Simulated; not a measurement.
ZnGeP2 (chalcopyrite): measured values beside static-lattice DFT from the program (plane waves, PAW), each functional on its own relaxed cell.

Basis and source of the measured values:
- a, c: temperature not stated; as given in Sergey N. Rashkeev, Sukit Limpijumnong, Walter R. L. Lambrecht, Physical review. B, Condensed matter (1999), arXiv:cond-mat/9809378
- gap: pseudodirect; temperature not stated; sources disagree; as given in Sergey N. Rashkeev, Sukit Limpijumnong, Walter R. L. Lambrecht, Physical review. B, Condensed matter (1999), arXiv:cond-mat/9809378

| quantity | measured | r²SCAN |
|---|---|---|
| a (Å) | 5.463 | 5.447 |
| c (Å) | 10.740 | 10.730 |
| gap (eV) | 2.05 | 1.43 |

Where the basis is not the static lattice, differences also hold thermal and zero-point effects, which the calculations leave out.

The cell was relaxed under the symmetry of its start. Spin–orbit coupling is left out wherever it is not named.

Potentials: the earlier of the program's two PAW sets. The files were generated under PBE; for other functionals the program regenerates the frozen cores, and for LDA and PBEsol the local potential too.

The program is a plane-wave DFT code.
